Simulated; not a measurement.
# SiNH₄ (quartet): correlated methods under varied settings at distance Si1–H5 along a hydrogen transfer = 1.684 Å

Aim: run SiNH₄ (quartet) at one geometry under a spread of methods and options, and see what each costs and gives.

The runs use an electronic-structure code, Gaussian basis; the settings change from run to run.

9 further runs of the same task are left out: 1 for a mislabelled method, 8 that didn't finish.

## (1) The geometry

The geometry derives from fragments relaxed apart (PBE0/def2-TZVP) and kept rigid, so it is no stationary point. A hydrogen atom is moved between rigid fragments.

6 atoms, charge 0, spin multiplicity 4.

Atoms are counted from 1 here; the program's logs count them from 0.

Bond lengths: Si1–H2 1.485 Å, Si1–H3 1.485 Å, Si1–H4 1.485 Å, Si1–H5 1.684 Å, H5–N6 1.189 Å. Angles: H2–Si1–H3 109.5°, H2–Si1–H4 109.5°, H2–Si1–H5 109.5°, H3–Si1–H4 109.5°, H3–Si1–H5 109.5°, H4–Si1–H5 109.5°, Si1–H5–N6 180.0°.

## (2) MP2 on ROHF/def2-mTZVP

in.yaml reads:

```yaml
crystal:
  periodic: [false, false, false]
  atoms:
    - {symbol: Si, position_ang: [-0.876816, 0.000000, 0.000000]}
    - {symbol: H, position_ang: [-1.371688, 1.399708, 0.000000]}
    - {symbol: H, position_ang: [-1.371687, -0.699854, 1.212183]}
    - {symbol: H, position_ang: [-1.371688, -0.699854, -1.212183]}
    - {symbol: H, position_ang: [0.807184, 0.000000, 0.000000]}
    - {symbol: N, position_ang: [1.996184, 0.000000, 0.000000]}
basis:
  gaussian: {orbitals: def2-mTZVP, fitting: {mean_field: def2-universal-jkfit}}
magnetization: {spin_polarized: false, initial_magnetization: 3}
correlation: {method: mp2, electrons: outside_noble_gas}
```

Command:

```sh
$ dft run in.yaml --threads 1 --pin off --events-out ev --progress --plain --max-ram 2393MiB
```

The log of the run:

```text
Functional definition: HF
  name "HF"
  cite "Fock, Z. Phys. 61, 126 (1930) doi:10.1007/BF01340294"
  parent pbe
  exchange = exact_x
  correlation = 0
277 factors; integrals over basis functions are off by at most 6.4e-1 eV
mean field evaluation 1: about -9401.9177 eV, gradient 1.2e1 eV
mean field evaluation 2: about -9403.0024 eV, gradient 5.6e0 eV
mean field evaluation 4: about -9403.1889 eV, gradient 6.6e-1 eV
mean field evaluation 8: about -9403.2000 eV, gradient 2.3e-6 eV
mean field -9403.19997982 eV, -345.5612255405 hartree, gradient 2.3e-6 eV, S^2 3.750000; 0 other end points of the search recorded, 0 dependent functions left out
6 core orbitals not correlated: weight in the atoms' cores, before any rotation towards them, 1.000 or more for the frozen orbitals, at most 0.000 for the correlated occupied ones
reference -9403.19997982 eV, -345.5612255405 hartree; 8, 5 occupied and 39, 42 virtual orbitals, 277 factors
second order -5.13693672 eV of doubles, -0.21683715 eV of singles
Total energy: -9408.55375369 eV, -345.7579731012 hartree
```

Wall time 0.27 s (1 thread of Arm Neoverse V2, shared host).

## (3) MP2 on ROHF/6-31G*

in.yaml, as its differences from that of step 2:

```diff
@@ -10,4 +10,5 @@
 basis:
-  gaussian: {orbitals: def2-mTZVP, fitting: {mean_field: def2-universal-jkfit}}
+  gaussian: {orbitals: "6-31G*"}
 magnetization: {spin_polarized: false, initial_magnetization: 3}
-correlation: {method: mp2, electrons: outside_noble_gas}
+correlation: {method: mp2, electrons: valence}
+output: {forces: true}
```

Launched as before.

The log of the run:

```text
Functional definition: HF
  name "HF"
  cite "Fock, Z. Phys. 61, 126 (1930) doi:10.1007/BF01340294"
  parent pbe
  exchange = exact_x
  correlation = 0
429 factors; integrals over basis functions are off by at most 9.5e-4 eV
mean field evaluation 1: about -9401.1351 eV, gradient 1.2e1 eV
mean field evaluation 2: about -9401.1590 eV, gradient 1.2e1 eV
mean field evaluation 4: about -9402.1865 eV, gradient 2.0e0 eV
mean field evaluation 8: about -9402.2351 eV, gradient 3.5e-1 eV
mean field evaluation 16: about -9402.2404 eV, gradient 2.5e-6 eV
mean field -9402.24039452 eV, -345.5259614312 hartree, gradient 2.5e-6 eV, S^2 3.750000; 0 other end points of the search recorded, 0 dependent functions left out
6 core orbitals not correlated: weight in the atoms' cores, before any rotation towards them, 1.000 or more for the frozen orbitals, at most 0.000 for the correlated occupied ones
reference -9402.24039452 eV, -345.5259614312 hartree; 8, 5 occupied and 28, 31 virtual orbitals, 429 factors
second order -4.91204290 eV of doubles, -0.21290381 eV of singles
the calculation of the forces begins
Total energy: -9407.36534123 eV, -345.7142997488 hartree
Atom 0 at    -0.876816     0.000000     0.000000 Å, force    -1.492200    -0.000001     0.000000 eV/Å
Atom 1 at    -1.371688     1.399708     0.000000 Å, force     0.038809     0.034319    -0.000000 eV/Å
Atom 2 at    -1.371687    -0.699854     1.212183 Å, force     0.038809    -0.017159     0.029719 eV/Å
Atom 3 at    -1.371688    -0.699854    -1.212183 Å, force     0.038809    -0.017159    -0.029719 eV/Å
Atom 4 at     0.807184     0.000000     0.000000 Å, force     0.463251     0.000000    -0.000000 eV/Å
Atom 5 at     1.996184     0.000000     0.000000 Å, force     0.912522    -0.000000    -0.000000 eV/Å
Dipole moment:    -0.209625    -0.000000     0.000000 e Å
```

It took 0.54 s on 1 thread of Arm Neoverse V2, shared host.

## (4) CCSDT/6-31G

in.yaml, as its differences from that of step 3:

```diff
@@ -10,5 +10,6 @@
 basis:
-  gaussian: {orbitals: "6-31G*"}
+  gaussian: {orbitals: 6-31G}
 magnetization: {spin_polarized: false, initial_magnetization: 3}
-correlation: {method: mp2, electrons: valence}
-output: {forces: true}
+hamiltonian: {xc: {name: PBE}}
+correlation: {method: ccsdt, electrons: outside_noble_gas}
+scf: {lower_state_search: off}
```

Launched as before.

The log of the run:

```text
Functional definition: PBE
  name "PBE"
  cite "Perdew, Burke & Ernzerhof, Phys. Rev. Lett. 77, 3865 (1996) doi:10.1103/PhysRevLett.77.3865"
  parent pbe
  parameter kappa = 0.804
  parameter beta = 0.06672455060314922
  exchange = pbe_x(kappa = kappa, mu = beta*pi^2/3)
  correlation = pbe_c(beta = beta)
these checks for a lower state are left out or cut short: stability, starts, cluster_reference, orbital_swaps, neighbouring_geometries, increment
677 factors; integrals over basis functions are off by at most 5.2e-8 eV
mean field evaluation 1: about -9418.6508 eV, gradient 1.4e1 eV
mean field evaluation 2: about -9418.6433 eV, gradient 1.4e1 eV
mean field evaluation 4: about -9419.2321 eV, gradient 5.1e0 eV
mean field evaluation 8: about -9419.3704 eV, gradient 3.5e-2 eV
mean field evaluation 16: about -9419.3704 eV, gradient 2.6e-6 eV
mean field -9419.37040597 eV, -346.1554777409 hartree, gradient 2.6e-6 eV, S^2 3.750000; 0 other end points of the search recorded, 0 dependent functions left out
6 core orbitals not correlated: weight in the atoms' cores, before any rotation towards them, 1.000 or more for the frozen orbitals, at most 0.000 for the correlated occupied ones
reference -9400.47221582 eV, -345.4609820626 hartree; 8, 5 occupied and 16, 19 virtual orbitals, 677 factors
second order -3.23404224 eV of doubles, -0.41687554 eV of singles
cycle   1  -4.17065044 eV  change   -5.2e-1 eV  update   6.3e-2
cycle   2  -4.42657308 eV  change   -2.6e-1 eV  update   2.7e-2
cycle   3  -4.50244242 eV  change   -7.6e-2 eV  update   1.2e-2
cycle   4  -4.50549067 eV  change   -3.0e-3 eV  update   3.8e-3
cycle   5  -4.50693522 eV  change   -1.4e-3 eV  update   1.7e-3
cycle   6  -4.50718091 eV  change   -2.5e-4 eV  update   7.6e-4
cycle   7  -4.50711278 eV  change    6.8e-5 eV  update   3.6e-4
cycle   8  -4.50719766 eV  change   -8.5e-5 eV  update   1.8e-4
cycle   9  -4.50725567 eV  change   -5.8e-5 eV  update   6.8e-5
cycle  10  -4.50723760 eV  change    1.8e-5 eV  update   3.5e-5
cycle  11  -4.50722788 eV  change    9.7e-6 eV  update   1.8e-5
cycle  12  -4.50723005 eV  change   -2.2e-6 eV  update   8.4e-6
cycle  13  -4.50723215 eV  change   -2.1e-6 eV  update   4.6e-6
cycle  14  -4.50723558 eV  change   -3.4e-6 eV  update   2.4e-6
cycle  15  -4.50723740 eV  change   -1.8e-6 eV  update   1.1e-6
cycle  16  -4.50723762 eV  change   -2.2e-7 eV  update   5.6e-7
Total energy: -9404.97945344 eV, -345.6266199898 hartree
Checks for a lower state left out: stability, starts, cluster_reference, orbital_swaps, neighbouring_geometries, increment
```

Wall time 2.8 s (1 thread of Arm Neoverse V2, shared host).

From the report: correlation -4.5072 eV; T1 0.025; largest double amplitude 0.06. The orbitals are Kohn-Sham ones, so correlation energy and T1 don't compare with those on Hartree-Fock orbitals.

## (5) BCCD(T) on UHF/cc-pVDZ

in.yaml, as its differences from that of step 4:

```diff
@@ -10,6 +10,4 @@
 basis:
-  gaussian: {orbitals: 6-31G}
-magnetization: {spin_polarized: false, initial_magnetization: 3}
-hamiltonian: {xc: {name: PBE}}
-correlation: {method: ccsdt, electrons: outside_noble_gas}
-scf: {lower_state_search: off}
+  gaussian: {orbitals: cc-pVDZ}
+magnetization: {spin_polarized: true, initial_magnetization: 3}
+correlation: {method: bccd_t, electrons: outside_noble_gas}
```

Launched as before.

The log of the run:

```text
Functional definition: HF
  name "HF"
  cite "Fock, Z. Phys. 61, 126 (1930) doi:10.1007/BF01340294"
  parent pbe
  exchange = exact_x
  correlation = 0
493 factors; integrals over basis functions are off by at most 1.0e-3 eV
mean field evaluation 1: about -9402.1688 eV, gradient 9.8e0 eV
mean field evaluation 2: about -9402.1997 eV, gradient 9.9e0 eV
mean field evaluation 4: about -9403.3107 eV, gradient 1.2e0 eV
mean field evaluation 8: about -9403.3367 eV, gradient 6.1e-4 eV
mean field evaluation 16: about -9403.2557 eV, gradient 1.2e0 eV
mean field -9403.33675935 eV, -345.5662520956 hartree, gradient 5.7e-6 eV, S^2 3.788741; 0 other end points of the search recorded, 0 dependent functions left out
6 core orbitals not correlated: weight in the atoms' cores, before any rotation towards them, 1.000 or more for the frozen orbitals, at most 0.000 for the correlated occupied ones
reference -9403.33675935 eV, -345.5662520956 hartree; 8, 5 occupied and 38, 41 virtual orbitals, 493 factors
second order -5.63278511 eV of doubles, -0.00000000 eV of singles
cycle   1  -6.58635392 eV  change   -9.5e-1 eV  update   6.9e-2
cycle   2  -6.91174005 eV  change   -3.3e-1 eV  update   2.7e-2
cycle   3  -6.93134459 eV  change   -2.0e-2 eV  update   9.8e-3
cycle   4  -6.92427199 eV  change    7.1e-3 eV  update   4.0e-3
cycle   5  -6.92363132 eV  change    6.4e-4 eV  update   1.7e-3
cycle   6  -6.92348278 eV  change    1.5e-4 eV  update   7.5e-4
cycle   7  -6.92367602 eV  change   -1.9e-4 eV  update   3.3e-4
cycle   8  -6.92381098 eV  change   -1.3e-4 eV  update   1.1e-4
cycle   9  -6.92378627 eV  change    2.5e-5 eV  update   4.2e-5
cycle  10  -6.92377294 eV  change    1.3e-5 eV  update   1.5e-5
perturbative correction -0.14610920 eV, -0.0053694141 hartree
Total energy: -9410.40664149 eV, -345.8260654721 hartree
```

It took 1.6 s on 1 thread of Arm Neoverse V2, shared host.

From the report: ⟨S²⟩ of the determinant 3.789 (pure quartet: 3.75); correlation -7.0699 eV; largest double amplitude 0.03.

## (6) All runs side by side

Where basis and cores are those of an earlier UCCSDT(Q)/cc-pVDZ run (-9410.4423 eV), and the state is the same kind, the miss against it is given.

```csv
level,correlated,functions,energy (eV),from UCCSDT(Q) (meV),time
MP2 on ROHF/def2-mTZVP,outside noble gas,53,-9408.5538,,0.27 s
MP2 on ROHF/6-31G*,valence,42,-9407.3653,,0.54 s
CCSDT/6-31G (on PBE orbitals),outside noble gas,30,-9404.9795,,2.8 s
BCCD(T) on UHF/cc-pVDZ,outside noble gas,52,-9410.4066,35.7,1.6 s
```

## (7) What came out

| quantity | value |
| --- | --- |
| runs | 4 |
| quickest | MP2 on ROHF/def2-mTZVP, 0.27 s |
| slowest | CCSDT/6-31G (on PBE orbitals), 2.8 s |

What this shows: Total energies in different bases, with other cores or another treatment of relativity can't be set against each other. CCSDT/6-31G (on PBE orbitals) took 10 times as long as MP2 on ROHF/def2-mTZVP; the jobs differ in more than the method.
